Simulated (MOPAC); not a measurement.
Job for MOPAC: AM1 on C3H6 (SMILES C=CC), a point of a torsion scan.

```
AM1 1SCF PRECISE CHARGE=0 THREADS=1
C3H6

C      0.53391175 1    -0.84544524 1     1.65376391 1
C      0.25655818 1    -0.24381188 1     0.51222358 1
C     -1.13214187 1     0.03837368 1     0.02960783 1
H     -0.24468473 1    -1.20629870 1     2.30637489 1
H      1.54552809 1    -1.01434199 1     1.98068264 1
H      1.06070296 1     0.11209250 1    -0.11833764 1
H     -1.55781104 1     0.87532607 1     0.58372804 1
H     -1.13985858 1     0.28483842 1    -1.02830267 1
H     -1.77871199 1    -0.82149298 1     0.19638752 1
```

Output:

```
*******************************************************************************
 **                                                                           **
 **                              MOPAC v23.2.5                                **
 **                                                                           **
 *******************************************************************************
 ** MOPAC's Digital Object Identifier: https://doi.org/10.5281/zenodo.6511958 **
 **                                                                           **
 ** Please cite the open-source release paper for use of this MOPAC version:  **
 ** J. E. Moussa and J. J. P. Stewart (2026)                                  **
 ** MOPAC: An open-source semiempirical molecular orbital program             **
 ** J. Open Source Softw., 11(119), 8025, https://doi.org/10.21105/joss.08025 **
 *******************************************************************************

                              AM1 CALCULATION RESULTS

 *******************************************************************************
 *  AM1        - The AM1 Hamiltonian to be used
 *
 *
 *
 *                 CHARGE ON SYSTEM = 0
 *
 *
 *
 *  PRECISE    - TIGHTER CRITERIA TO BE USED
 *  1SCF       - DO 1 SCF AND THEN STOP
 *  THREADS=1  - MULTI-THREADING NOT USED
 *  T=         - A TIME OF 172800.0 SECONDS REQUESTED
 *  DUMP=N     - RESTART FILE WRITTEN EVERY 7200.0 SECONDS REQUESTED
 *******************************************************************************
AM1 1SCF PRECISE CHARGE=0 THREADS=1
 C3H6

   ATOM   CHEMICAL          X               Y               Z
  NUMBER   SYMBOL      (ANGSTROMS)     (ANGSTROMS)     (ANGSTROMS)

     1       C          0.53391175  *  -0.84544524  *   1.65376391  *
     2       C          0.25655818  *  -0.24381188  *   0.51222358  *
     3       C         -1.13214187  *   0.03837368  *   0.02960783  *
     4       H         -0.24468473  *  -1.20629870  *   2.30637489  *
     5       H          1.54552809  *  -1.01434199  *   1.98068264  *
     6       H          1.06070296  *   0.11209250  *  -0.11833764  *
     7       H         -1.55781104  *   0.87532607  *   0.58372804  *
     8       H         -1.13985858  *   0.28483842  *  -1.02830267  *
     9       H         -1.77871199  *  -0.82149298  *   0.19638752  *



          CARTESIAN COORDINATES

    NO.       ATOM           X           Y           Z

     1         C          0.5339     -0.8454      1.6538
     2         C          0.2566     -0.2438      0.5122
     3         C         -1.1321      0.0384      0.0296
     4         H         -0.2447     -1.2063      2.3064
     5         H          1.5455     -1.0143      1.9807
     6         H          1.0607      0.1121     -0.1183
     7         H         -1.5578      0.8753      0.5837
     8         H         -1.1399      0.2848     -1.0283
     9         H         -1.7787     -0.8215      0.1964

  H: (AM1): M.J.S. DEWAR ET AL, J. AM. CHEM. SOC. 107 3902-3909 (1985)
  C: (AM1): M.J.S. DEWAR ET AL, J. AM. CHEM. SOC. 107 3902-3909 (1985)

           Empirical Formula: C3 H6  =     9 atoms



      MOLECULAR POINT GROUP   :   C1


      RHF CALCULATION, NO. OF DOUBLY OCCUPIED LEVELS = 9


 -------------------------------------------------------------------------------
 AM1 1SCF PRECISE CHARGE=0 THREADS=1
 C3H6



     1SCF WAS SPECIFIED, SO BFGS WAS NOT USED
     SCF FIELD WAS ACHIEVED


                              AM1 CALCULATION
                                                       MOPAC v23.2.5 Linux




          FINAL HEAT OF FORMATION =          9.05204 KCAL/MOL =      37.87375 KJ/MOL


          COSMO AREA              =         91.45 SQUARE ANGSTROMS
          COSMO VOLUME            =         74.00 CUBIC ANGSTROMS

          IONIZATION POTENTIAL    =         10.111296 EV
          HOMO LUMO ENERGIES (EV) =        -10.111  1.388
          NO. OF FILLED LEVELS    =          9
          MOLECULAR WEIGHT        =         42.0804         POINT GROUP:  C1

          MOLECULAR DIMENSIONS (Angstroms)

            Atom       Atom       Distance
            H     8    H     5     4.23712
            H     4    H     6     2.76305
            H     9    H     7     1.67084


          SCF CALCULATIONS        =          1





   ATOM   CHEMICAL          X               Y               Z
  NUMBER   SYMBOL      (ANGSTROMS)     (ANGSTROMS)     (ANGSTROMS)

     1       C          0.53391175  *  -0.84544524  *   1.65376391  *
     2       C          0.25655818  *  -0.24381188  *   0.51222358  *
     3       C         -1.13214187  *   0.03837368  *   0.02960783  *
     4       H         -0.24468473  *  -1.20629870  *   2.30637489  *
     5       H          1.54552809  *  -1.01434199  *   1.98068264  *
     6       H          1.06070296  *   0.11209250  *  -0.11833764  *
     7       H         -1.55781104  *   0.87532607  *   0.58372804  *
     8       H         -1.13985858  *   0.28483842  *  -1.02830267  *
     9       H         -1.77871199  *  -0.82149298  *   0.19638752  *

                             CARTESIAN COORDINATES

   1    C        0.533911750    -0.845445240     1.653763910
   2    C        0.256558180    -0.243811880     0.512223580
   3    C       -1.132141870     0.038373680     0.029607830
   4    H       -0.244684730    -1.206298700     2.306374890
   5    H        1.545528090    -1.014341990     1.980682640
   6    H        1.060702960     0.112092500    -0.118337640
   7    H       -1.557811040     0.875326070     0.583728040
   8    H       -1.139858580     0.284838420    -1.028302670
   9    H       -1.778711990    -0.821492980     0.196387520


           Empirical Formula: C3 H6  =     9 atoms



      MOLECULAR POINT GROUP   :   C1


                  EIGENVALUES
 -35.30020 -28.18232 -20.69482 -16.06876 -14.45256 -14.11126 -12.76073 -11.87991
 -10.11130   1.38787   4.02236   4.36767   4.63587   4.67680   5.08600   5.17599
   5.73722   5.90904


              NET ATOMIC CHARGES AND DIPOLE CONTRIBUTIONS

  ATOM NO.   TYPE          CHARGE      No. of ELECS.   s-Pop       p-Pop
    1          C          -0.224621        4.2246     1.23575     2.98887
    2          C          -0.160541        4.1605     1.22535     2.93519
    3          C          -0.184601        4.1846     1.20500     2.97960
    4          H           0.107561        0.8924     0.89244
    5          H           0.110811        0.8892     0.88919
    6          H           0.114788        0.8852     0.88521
    7          H           0.080838        0.9192     0.91916
    8          H           0.077823        0.9222     0.92218
    9          H           0.077942        0.9221     0.92206
 DIPOLE           X         Y         Z       TOTAL
 POINT-CHG.    -0.186     0.104    -0.109     0.239
 HYBRID         0.020     0.001     0.014     0.025
 SUM           -0.166     0.105    -0.095     0.218


          ATOMIC ORBITAL ELECTRON POPULATIONS

     Atom    s        px        py        pz
    1  C   1.23575   1.01543   1.00654   0.96690
    2  C   1.22535   0.97561   0.99032   0.96926
    3  C   1.20500   0.94796   1.01997   1.01167
    4  H   0.89244
    5  H   0.88919
    6  H   0.88521
    7  H   0.91916
    8  H   0.92218
    9  H   0.92206

 **********************
 *                    *
 * JOB ENDED NORMALLY *
 *                    *
 **********************




 == MOPAC DONE ==
```

The run finished.

Cost: around 0.020 core-seconds (rough).
